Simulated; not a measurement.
# CH (doublet): from Hartree-Fock to the top rungs at distance C1–H2 = 1.123 Å, cc-pVTZ

How much of the correlation energy of CH (doublet) does each wave-function method recover here?

The runs use an electronic-structure code, Gaussian basis; cc-pVTZ, core rule «outside noble gas», up to 1 orbitals frozen.

To be run: UHF; CCSD(T) on ROHF; CCSD(T) on UHF; BCCD(T) on ROHF; CISD; CCSDT(Q) on ROHF; CCSDT(Q) on UHF; CASSCF and MRCISD+Q, 3 electrons in 3 orbitals; CASSCF and NEVPT2, 3 electrons in 3 orbitals; CASSCF and MRCISD+Q, 5 electrons in 5 orbitals; CASSCF and MRCISD+Q(relaxed), 5 electrons in 5 orbitals; CASSCF and NEVPT2, 5 electrons in 5 orbitals; Full CI.

16 further runs of the same task are left out: 1 for a known fault of the program, 10 that didn't finish, 5 set aside as unsound or not needed.

**1. The geometry**

The geometry derives from a PBE0/def2-TZVP stationary point (not a proven minimum). One bond is set to the value named and the two fragments are kept rigid.

2 atoms, charge 0, spin multiplicity 2.

Atoms are counted from 1 here; the program's logs count them from 0.

Bond lengths: C1–H2 1.123 Å.

In the tables R marks a restricted open-shell determinant and U an unrestricted one; 'pair' is the active space of 3 electrons in 3 orbitals; 'valence' is the active space of 5 electrons in 5 orbitals; energies count from the table's Hartree-Fock row.

**2. UHF**

Contents of in.yaml:

```yaml
crystal:
  periodic: [false, false, false]
  atoms:
    - {symbol: C, position_ang: [0.000000, 0.000000, 0.000000]}
    - {symbol: H, position_ang: [0.000000, 0.000000, 1.122532]}
basis:
  gaussian: {orbitals: cc-pVTZ}
magnetization: {spin_polarized: true, initial_magnetization: 1}
hamiltonian: {xc: hf}
output: {orbitals: {seedname: orbitals}}
```

Run with:

```
dft run in.yaml --threads 1 --pin off --events-out ev --progress --plain --max-ram 2393MiB
```

The log of the run:

```text
Functional definition: HF
  name "HF"
  cite "Fock, Z. Phys. 61, 126 (1930) doi:10.1007/BF01340294"
  parent pbe
  exchange = exact_x
  correlation = 0
277 factors; their error is unknown
mean field evaluation 1: about -1041.2272 eV, gradient 7.2e0 eV
mean field evaluation 2: about -1041.6286 eV, gradient 2.4e0 eV
mean field evaluation 4: about -1041.6830 eV, gradient 1.7e-1 eV
mean field evaluation 8: about -1041.6874 eV, gradient 6.0e-5 eV
mean field evaluation 16: about -1041.7522 eV, gradient 6.2e-1 eV
mean field evaluation 32: about -1041.6874 eV, gradient 1.4e-5 eV
mean field -1041.78101354 eV, -38.2847461030 hartree, gradient 2.2e-5 eV, S^2 1.101406; 2 other end points of the search recorded, 0 dependent functions left out
reference -1041.78101354 eV, -38.2847461030 hartree; 4, 3 occupied and 40, 41 virtual orbitals, 277 factors
Total energy: -1041.78101354 eV, -38.2847461030 hartree
```

Run time: 0.72 s. Hardware: 1 thread of Arm Neoverse V1, shared host.

From the report: ⟨S²⟩ of the determinant 1.101 (pure doublet: 0.75).

**3. CCSD(T) on ROHF**

Contents of in.yaml:

```yaml
crystal:
  periodic: [false, false, false]
  atoms:
    - {symbol: C, position_ang: [0.000000, 0.000000, 0.000000]}
    - {symbol: H, position_ang: [0.000000, 0.000000, 1.122532]}
basis:
  gaussian: {orbitals: cc-pVTZ}
magnetization: {spin_polarized: false, initial_magnetization: 1}
correlation: {method: ccsd_t, electrons: outside_noble_gas}
output: {forces: true}
```

The command is unchanged.

The log of the run:

```text
Functional definition: HF
  name "HF"
  cite "Fock, Z. Phys. 61, 126 (1930) doi:10.1007/BF01340294"
  parent pbe
  exchange = exact_x
  correlation = 0
252 factors; integrals over basis functions are off by at most 8.6e-4 eV
mean field evaluation 1: about -1041.1590 eV, gradient 8.1e0 eV
mean field evaluation 2: about -1041.1587 eV, gradient 8.1e0 eV
mean field evaluation 4: about -1041.5628 eV, gradient 7.1e-1 eV
mean field evaluation 8: about -1041.5665 eV, gradient 3.3e-4 eV
mean field evaluation 16: about -1040.5724 eV, gradient 9.6e0 eV
mean field evaluation 32: about -1041.5665 eV, gradient 4.2e-2 eV
mean field evaluation 64: about -1041.5664 eV, gradient 1.4e-1 eV
mean field -1041.56654150 eV, -38.2768644010 hartree, gradient 2.6e-6 eV, S^2 0.750000; 3 other end points of the search recorded, 0 dependent functions left out
mean field evaluation 96: about -1041.4901 eV, gradient 3.5e0 eV
determinant -1041.56654150 eV, -38.2768644010 hartree, with singles and doubles -1045.18076309 eV, -38.4096845945 hartree
determinant -1038.14627417 eV, -38.1511718948 hartree, with singles and doubles -1041.77698983 eV, -38.2845982344 hartree
1 core orbitals not correlated: weight in the atoms' cores, before any rotation towards them, 1.000 or more for the frozen orbitals, at most 0.000 for the correlated occupied ones
reference -1041.56654150 eV, -38.2768644010 hartree; 3, 2 occupied and 40, 41 virtual orbitals, 252 factors
second order -2.80804766 eV of doubles, -0.07707694 eV of singles
cycle   1  -3.52710909 eV  change   -2.5e-1 eV  update   1.6e-2
cycle   2  -3.53400983 eV  change   -6.9e-3 eV  update   4.7e-3
cycle   3  -3.53783685 eV  change   -3.8e-3 eV  update   2.1e-3
cycle   4  -3.53979758 eV  change   -2.0e-3 eV  update   9.2e-4
cycle   5  -3.54035234 eV  change   -5.5e-4 eV  update   3.7e-4
cycle   6  -3.54042275 eV  change   -7.0e-5 eV  update   1.1e-4
cycle   7  -3.54042846 eV  change   -5.7e-6 eV  update   2.4e-5
cycle   8  -3.54041092 eV  change    1.8e-5 eV  update   7.6e-6
cycle   9  -3.54040488 eV  change    6.0e-6 eV  update   2.2e-6
cycle  10  -3.54040444 eV  change    4.4e-7 eV  update   5.9e-7
perturbative correction -0.09212120 eV, -0.0033853916 hartree
the calculation of the forces begins
Total energy: -1045.19906714 eV, -38.4103572558 hartree
Atom 0 at     0.000000     0.000000     0.000000 Å, force    -0.000000     0.000000     0.003099 eV/Å
Atom 1 at     0.000000     0.000000     1.122532 Å, force     0.000000    -0.000000    -0.003099 eV/Å
Dipole moment:     0.000000    -0.000000     0.295669 e Å
```

Wall time 1.4 s (1 thread of Arm Neoverse V1, shared host).

From the report: correlation -3.6325 eV; T1 0.017; largest double amplitude 0.09.

**4. CCSD(T) on UHF**

Changes to in.yaml since step 3:

```diff
@@ -7,3 +7,3 @@
   gaussian: {orbitals: cc-pVTZ}
-magnetization: {spin_polarized: false, initial_magnetization: 1}
+magnetization: {spin_polarized: true, initial_magnetization: 1}
 correlation: {method: ccsd_t, electrons: outside_noble_gas}
```

Launched as before.

The log of the run:

```text
Functional definition: HF
  name "HF"
  cite "Fock, Z. Phys. 61, 126 (1930) doi:10.1007/BF01340294"
  parent pbe
  exchange = exact_x
  correlation = 0
252 factors; integrals over basis functions are off by at most 8.6e-4 eV
mean field evaluation 1: about -1041.2325 eV, gradient 7.2e0 eV
mean field evaluation 2: about -1041.2323 eV, gradient 7.2e0 eV
mean field evaluation 4: about -1041.6834 eV, gradient 5.6e-1 eV
mean field evaluation 8: about -1041.6874 eV, gradient 4.1e-4 eV
mean field evaluation 16: about -1041.7810 eV, gradient 1.2e-2 eV
mean field evaluation 32: about -1041.6874 eV, gradient 3.4e-4 eV
mean field evaluation 64: about -1041.5372 eV, gradient 4.7e0 eV
mean field evaluation 96: about -1041.6874 eV, gradient 7.1e-4 eV
mean field evaluation 128: about -1039.9657 eV, gradient 4.7e-4 eV
mean field evaluation 160: about -1039.9889 eV, gradient 2.2e0 eV
mean field evaluation 192: about -1041.6836 eV, gradient 5.6e-1 eV
mean field evaluation 224: about -1039.6157 eV, gradient 4.0e0 eV
mean field evaluation 256: about -1039.9657 eV, gradient 2.3e-2 eV
mean field evaluation 288: about -1038.3059 eV, gradient 4.8e-2 eV
mean field evaluation 320: about -1041.6874 eV, gradient 2.2e-4 eV
mean field evaluation 352: about -1039.9651 eV, gradient 1.7e-1 eV
mean field evaluation 384: about -1039.7857 eV, gradient 4.1e-4 eV
mean field evaluation 416: about -1038.3044 eV, gradient 2.4e-1 eV
mean field -1041.78103298 eV, -38.2847468174 hartree, gradient 2.7e-6 eV, S^2 1.101408; 10 other end points of the search recorded, 0 dependent functions left out
determinant -1041.78103298 eV, -38.2847468174 hartree, with singles and doubles -1045.09181195 eV, -38.4064157006 hartree
determinant -1039.96567752 eV, -38.2180337348 hartree, with singles and doubles -1043.55246789 eV, -38.3498458499 hartree
determinant -1039.78574011 eV, -38.2114211569 hartree, with singles and doubles -1043.38583811 eV, -38.3437223183 hartree
determinant -1038.30592063 eV, -38.1570387942 hartree, with singles and doubles -1041.85528713 eV, -38.2874756073 hartree
determinant -1041.68742612 eV, -38.2813068290 hartree, with singles and doubles -1045.18360355 eV, -38.4097889795 hartree
1 core orbitals not correlated: weight in the atoms' cores, before any rotation towards them, 1.000 or more for the frozen orbitals, at most 0.000 for the correlated occupied ones
reference -1041.78103298 eV, -38.2847468174 hartree; 3, 2 occupied and 40, 41 virtual orbitals, 252 factors
second order -2.52848308 eV of doubles, -0.00000000 eV of singles
cycle   1  -3.25373975 eV  change   -2.7e-1 eV  update   1.9e-2
cycle   2  -3.26002645 eV  change   -6.3e-3 eV  update   8.7e-3
cycle   3  -3.26845001 eV  change   -8.4e-3 eV  update   7.3e-3
cycle   4  -3.28655527 eV  change   -1.8e-2 eV  update   6.3e-3
cycle   5  -3.30578429 eV  change   -1.9e-2 eV  update   4.3e-3
cycle   6  -3.31253278 eV  change   -6.7e-3 eV  update   2.0e-3
cycle   7  -3.31438562 eV  change   -1.9e-3 eV  update   1.1e-3
cycle   8  -3.31527566 eV  change   -8.9e-4 eV  update   5.7e-4
cycle   9  -3.31598239 eV  change   -7.1e-4 eV  update   3.0e-4
cycle  10  -3.31599189 eV  change   -9.5e-6 eV  update   1.1e-4
cycle  11  -3.31613263 eV  change   -1.4e-4 eV  update   4.0e-5
cycle  12  -3.31615285 eV  change   -2.0e-5 eV  update   1.8e-5
cycle  13  -3.31616037 eV  change   -7.5e-6 eV  update   1.0e-5
cycle  14  -3.31616701 eV  change   -6.6e-6 eV  update   6.1e-6
cycle  15  -3.31617270 eV  change   -5.7e-6 eV  update   3.2e-6
cycle  16  -3.31617372 eV  change   -1.0e-6 eV  update   1.9e-6
cycle  17  -3.31617402 eV  change   -2.9e-7 eV  update   4.8e-7
perturbative correction -0.09316512 eV, -0.0034237551 hartree
the calculation of the forces begins
Total energy: -1045.19037212 eV, -38.4100377198 hartree
Atom 0 at     0.000000     0.000000     0.000000 Å, force     0.000001    -0.000000    -0.017134 eV/Å
Atom 1 at     0.000000     0.000000     1.122532 Å, force    -0.000001     0.000000     0.017134 eV/Å
Dipole moment:     0.000639    -0.000000     0.298470 e Å
```

Run time: 2.2 s. Hardware: 1 thread of Arm Neoverse V1, shared host.

From the report: ⟨S²⟩ of the determinant 1.101 (pure doublet: 0.75); correlation -3.4093 eV; T1 0.109; largest double amplitude 0.10.

**5. BCCD(T) on ROHF**

Contents of in.yaml:

```yaml
crystal:
  periodic: [false, false, false]
  atoms:
    - {symbol: C, position_ang: [0.000000, 0.000000, 0.000000]}
    - {symbol: H, position_ang: [0.000000, 0.000000, 1.122532]}
basis:
  gaussian: {orbitals: cc-pVTZ}
magnetization: {spin_polarized: false, initial_magnetization: 1}
correlation: {method: bccd_t, electrons: outside_noble_gas}
```

Same command.

The log of the run:

```text
Functional definition: HF
  name "HF"
  cite "Fock, Z. Phys. 61, 126 (1930) doi:10.1007/BF01340294"
  parent pbe
  exchange = exact_x
  correlation = 0
252 factors; integrals over basis functions are off by at most 8.6e-4 eV
mean field evaluation 1: about -1041.1590 eV, gradient 8.1e0 eV
mean field evaluation 2: about -1041.1587 eV, gradient 8.1e0 eV
mean field evaluation 4: about -1041.5628 eV, gradient 7.1e-1 eV
mean field evaluation 8: about -1041.5665 eV, gradient 3.3e-4 eV
mean field evaluation 16: about -1040.5724 eV, gradient 9.6e0 eV
mean field evaluation 32: about -1041.5665 eV, gradient 4.2e-2 eV
mean field evaluation 64: about -1041.5664 eV, gradient 1.4e-1 eV
mean field -1041.56654150 eV, -38.2768644010 hartree, gradient 2.6e-6 eV, S^2 0.750000; 3 other end points of the search recorded, 0 dependent functions left out
mean field evaluation 96: about -1041.4901 eV, gradient 3.5e0 eV
determinant -1041.56654150 eV, -38.2768644010 hartree, with singles and doubles -1045.18076309 eV, -38.4096845945 hartree
determinant -1038.14627417 eV, -38.1511718948 hartree, with singles and doubles -1041.77698983 eV, -38.2845982344 hartree
1 core orbitals not correlated: weight in the atoms' cores, before any rotation towards them, 1.000 or more for the frozen orbitals, at most 0.000 for the correlated occupied ones
reference -1041.56654150 eV, -38.2768644010 hartree; 3, 2 occupied and 40, 41 virtual orbitals, 252 factors
second order -2.80804766 eV of doubles, -0.07707694 eV of singles
cycle   1  -3.52865383 eV  change   -2.5e-1 eV  update   1.6e-2
cycle   2  -3.53466706 eV  change   -6.0e-3 eV  update   4.8e-3
cycle   3  -3.53762096 eV  change   -3.0e-3 eV  update   2.2e-3
cycle   4  -3.53960292 eV  change   -2.0e-3 eV  update   9.5e-4
cycle   5  -3.54014047 eV  change   -5.4e-4 eV  update   3.8e-4
cycle   6  -3.54022480 eV  change   -8.4e-5 eV  update   1.1e-4
cycle   7  -3.54024092 eV  change   -1.6e-5 eV  update   2.6e-5
cycle   8  -3.54022718 eV  change    1.4e-5 eV  update   8.8e-6
cycle   9  -3.54022062 eV  change    6.6e-6 eV  update   2.9e-6
cycle  10  -3.54021977 eV  change    8.5e-7 eV  update   8.8e-7
perturbative correction -0.09197016 eV, -0.0033798411 hartree
Total energy: -1045.19873143 eV, -38.4103449190 hartree
```

Run time: 0.99 s. Hardware: 1 thread of Arm Neoverse V1, shared host.

From the report: correlation -3.6322 eV; largest double amplitude 0.09.

**6. CISD**

Changes to in.yaml since step 5:

```diff
@@ -8,2 +8,2 @@
 magnetization: {spin_polarized: false, initial_magnetization: 1}
-correlation: {method: bccd_t, electrons: outside_noble_gas}
+correlation: {active_space: {ras: {orbitals: [2, 1, 40], electrons: 5, max_holes: 2, max_particles: 2}, fixed_orbitals: true}}
```

The command is unchanged.

The log of the run:

```text
Functional definition: HF
  name "HF"
  cite "Fock, Z. Phys. 61, 126 (1930) doi:10.1007/BF01340294"
  parent pbe
  exchange = exact_x
  correlation = 0
252 factors; integrals over basis functions are off by at most 8.6e-4 eV
mean field evaluation 1: about -1041.1590 eV, gradient 8.1e0 eV
mean field evaluation 2: about -1041.1587 eV, gradient 8.1e0 eV
mean field evaluation 4: about -1041.5628 eV, gradient 7.1e-1 eV
mean field evaluation 8: about -1041.5665 eV, gradient 3.3e-4 eV
mean field evaluation 16: about -1041.5665 eV, gradient 1.4e-6 eV
mean field -1041.56654150 eV, -38.2768644010 hartree, gradient 2.6e-6 eV, S^2 0.750000; 2 other end points of the search recorded, 0 dependent functions left out
reference -1041.56654150 eV, -38.2768644010 hartree; 4, 3 occupied and 40, 41 virtual orbitals, 252 factors
state -1045.02032407 eV, -38.4037885693 hartree
Total energy: -1045.02032407 eV, -38.4037885693 hartree
```

It took 0.69 s on 1 thread of Arm Neoverse V1, shared host.

From the report: 5,083 determinants.

**7. CCSDT(Q) on ROHF**

Changes to in.yaml since step 6:

```diff
@@ -8,2 +8,2 @@
 magnetization: {spin_polarized: false, initial_magnetization: 1}
-correlation: {active_space: {ras: {orbitals: [2, 1, 40], electrons: 5, max_holes: 2, max_particles: 2}, fixed_orbitals: true}}
+correlation: {method: ccsdt_q, electrons: outside_noble_gas}
```

The command is unchanged.

The log of the run:

```text
Functional definition: HF
  name "HF"
  cite "Fock, Z. Phys. 61, 126 (1930) doi:10.1007/BF01340294"
  parent pbe
  exchange = exact_x
  correlation = 0
489 factors; integrals over basis functions are off by at most 2.4e-7 eV
mean field evaluation 1: about -1041.1589 eV, gradient 8.1e0 eV
mean field evaluation 2: about -1041.1587 eV, gradient 8.1e0 eV
mean field evaluation 4: about -1041.5626 eV, gradient 7.1e-1 eV
mean field evaluation 8: about -1041.5665 eV, gradient 3.0e-4 eV
mean field evaluation 16: about -1040.5720 eV, gradient 9.6e0 eV
mean field evaluation 32: about -1041.5665 eV, gradient 4.2e-2 eV
mean field evaluation 64: about -1041.5664 eV, gradient 1.4e-1 eV
mean field -1041.56654247 eV, -38.2768644368 hartree, gradient 2.3e-6 eV, S^2 0.750000; 3 other end points of the search recorded, 0 dependent functions left out
mean field evaluation 96: about -1041.6862 eV, gradient 3.5e-1 eV
determinant -1041.56654247 eV, -38.2768644368 hartree, with singles and doubles -1045.18077920 eV, -38.4096851866 hartree
determinant -1038.14627517 eV, -38.1511719316 hartree, with singles and doubles -1041.77701322 eV, -38.2845990940 hartree
1 core orbitals not correlated: weight in the atoms' cores, before any rotation towards them, 1.000 or more for the frozen orbitals, at most 0.000 for the correlated occupied ones
reference -1041.56654247 eV, -38.2768644368 hartree; 3, 2 occupied and 40, 41 virtual orbitals, 489 factors
second order -2.80806451 eV of doubles, -0.07707701 eV of singles
cycle   1  -3.32612626 eV  change   -4.4e-1 eV  update   5.3e-2
cycle   2  -3.63194652 eV  change   -3.1e-1 eV  update   2.7e-2
cycle   3  -3.63901571 eV  change   -7.1e-3 eV  update   9.7e-3
cycle   4  -3.64748710 eV  change   -8.5e-3 eV  update   5.2e-3
cycle   5  -3.65003350 eV  change   -2.5e-3 eV  update   2.2e-3
cycle   6  -3.64932460 eV  change    7.1e-4 eV  update   1.1e-3
cycle   7  -3.64976241 eV  change   -4.4e-4 eV  update   4.4e-4
cycle   8  -3.64988135 eV  change   -1.2e-4 eV  update   1.1e-4
cycle   9  -3.64976793 eV  change    1.1e-4 eV  update   4.1e-5
cycle  10  -3.64976127 eV  change    6.7e-6 eV  update   1.7e-5
cycle  11  -3.64977354 eV  change   -1.2e-5 eV  update   8.6e-6
cycle  12  -3.64977542 eV  change   -1.9e-6 eV  update   3.7e-6
cycle  13  -3.64977198 eV  change    3.4e-6 eV  update   1.7e-6
cycle  14  -3.64977073 eV  change    1.3e-6 eV  update   5.4e-7
cycle  15  -3.64977091 eV  change   -1.9e-7 eV  update   2.2e-7
perturbative correction -0.00210649 eV, -0.0000774120 hartree
Total energy: -1045.21841987 eV, -38.4110684559 hartree
```

Run time: 10 s. Hardware: 1 thread of Arm Neoverse V1, shared host.

From the report: correlation -3.6519 eV; T1 0.017; largest double amplitude 0.10.

**8. CCSDT(Q) on UHF**

Changes to in.yaml since step 7:

```diff
@@ -7,3 +7,3 @@
   gaussian: {orbitals: cc-pVTZ}
-magnetization: {spin_polarized: false, initial_magnetization: 1}
+magnetization: {spin_polarized: true, initial_magnetization: 1}
 correlation: {method: ccsdt_q, electrons: outside_noble_gas}
```

Launched as before.

The log of the run:

```text
Functional definition: HF
  name "HF"
  cite "Fock, Z. Phys. 61, 126 (1930) doi:10.1007/BF01340294"
  parent pbe
  exchange = exact_x
  correlation = 0
489 factors; integrals over basis functions are off by at most 2.4e-7 eV
mean field evaluation 1: about -1041.2323 eV, gradient 7.2e0 eV
mean field evaluation 2: about -1041.2322 eV, gradient 7.2e0 eV
mean field evaluation 4: about -1041.6832 eV, gradient 5.6e-1 eV
mean field evaluation 8: about -1041.6874 eV, gradient 5.0e-4 eV
mean field evaluation 16: about -1041.7810 eV, gradient 1.2e-2 eV
mean field evaluation 32: about -1041.6874 eV, gradient 3.2e-4 eV
mean field evaluation 64: about -1041.5363 eV, gradient 4.7e0 eV
mean field evaluation 96: about -1040.7416 eV, gradient 5.7e0 eV
mean field evaluation 128: about -1039.8860 eV, gradient 3.6e0 eV
mean field evaluation 160: about -1039.9320 eV, gradient 1.8e0 eV
mean field evaluation 192: about -1041.6870 eV, gradient 1.7e-1 eV
mean field evaluation 224: about -1039.7847 eV, gradient 2.7e-1 eV
mean field evaluation 256: about -1039.9657 eV, gradient 1.5e-3 eV
mean field evaluation 288: about -1038.3059 eV, gradient 5.7e-3 eV
mean field evaluation 320: about -1041.5695 eV, gradient 2.9e0 eV
mean field evaluation 352: about -1039.9657 eV, gradient 2.4e-2 eV
mean field evaluation 384: about -1039.0204 eV, gradient 6.8e0 eV
mean field evaluation 416: about -1038.3059 eV, gradient 2.5e-2 eV
mean field -1041.78103483 eV, -38.2847468855 hartree, gradient 2.7e-6 eV, S^2 1.101409; 10 other end points of the search recorded, 0 dependent functions left out
determinant -1041.78103483 eV, -38.2847468855 hartree, with singles and doubles -1045.09182415 eV, -38.4064161490 hartree
determinant -1039.96568040 eV, -38.2180338406 hartree, with singles and doubles -1043.55246781 eV, -38.3498458468 hartree
determinant -1039.78574288 eV, -38.2114212587 hartree, with singles and doubles -1043.38585641 eV, -38.3437229908 hartree
determinant -1038.30592185 eV, -38.1570388391 hartree, with singles and doubles -1041.85530317 eV, -38.2874761967 hartree
determinant -1041.68742729 eV, -38.2813068719 hartree, with singles and doubles -1045.18361854 eV, -38.4097895305 hartree
1 core orbitals not correlated: weight in the atoms' cores, before any rotation towards them, 1.000 or more for the frozen orbitals, at most 0.000 for the correlated occupied ones
reference -1041.78103483 eV, -38.2847468855 hartree; 3, 2 occupied and 40, 41 virtual orbitals, 489 factors
second order -2.52849570 eV of doubles, -0.00000000 eV of singles
cycle   1  -2.93853901 eV  change   -4.1e-1 eV  update   5.4e-2
cycle   2  -3.23053268 eV  change   -2.9e-1 eV  update   3.3e-2
cycle   3  -3.26942911 eV  change   -3.9e-2 eV  update   2.3e-2
cycle   4  -3.34527407 eV  change   -7.6e-2 eV  update   1.9e-2
cycle   5  -3.39207128 eV  change   -4.7e-2 eV  update   1.2e-2
cycle   6  -3.40293486 eV  change   -1.1e-2 eV  update   7.0e-3
cycle   7  -3.41186389 eV  change   -8.9e-3 eV  update   5.4e-3
cycle   8  -3.41377778 eV  change   -1.9e-3 eV  update   4.7e-3
cycle   9  -3.42055842 eV  change   -6.8e-3 eV  update   4.3e-3
cycle  10  -3.43493062 eV  change   -1.4e-2 eV  update   3.3e-3
cycle  11  -3.43835934 eV  change   -3.4e-3 eV  update   2.2e-3
cycle  12  -3.43603852 eV  change    2.3e-3 eV  update   1.4e-3
cycle  13  -3.43547682 eV  change    5.6e-4 eV  update   4.7e-4
cycle  14  -3.43528468 eV  change    1.9e-4 eV  update   2.1e-4
cycle  15  -3.43556384 eV  change   -2.8e-4 eV  update   8.6e-5
cycle  16  -3.43548788 eV  change    7.6e-5 eV  update   4.4e-5
cycle  17  -3.43545849 eV  change    2.9e-5 eV  update   2.4e-5
cycle  18  -3.43547436 eV  change   -1.6e-5 eV  update   1.3e-5
cycle  19  -3.43548645 eV  change   -1.2e-5 eV  update   6.7e-6
cycle  20  -3.43549580 eV  change   -9.4e-6 eV  update   3.5e-6
cycle  21  -3.43549420 eV  change    1.6e-6 eV  update   1.6e-6
cycle  22  -3.43549248 eV  change    1.7e-6 eV  update   7.4e-7
cycle  23  -3.43549233 eV  change    1.5e-7 eV  update   3.5e-7
cycle  24  -3.43549212 eV  change    2.1e-7 eV  update   1.8e-7
cycle  25  -3.43549190 eV  change    2.2e-7 eV  update   1.2e-7
perturbative correction -0.00240045 eV, -0.0000882148 hartree
Total energy: -1045.21892718 eV, -38.4110870990 hartree
```

Wall time 9 s (1 thread of Arm Neoverse V1, shared host).

From the report: ⟨S²⟩ of the determinant 1.101 (pure doublet: 0.75); correlation -3.4379 eV; T1 0.122; largest double amplitude 0.12.

[end of part 1 of 2]
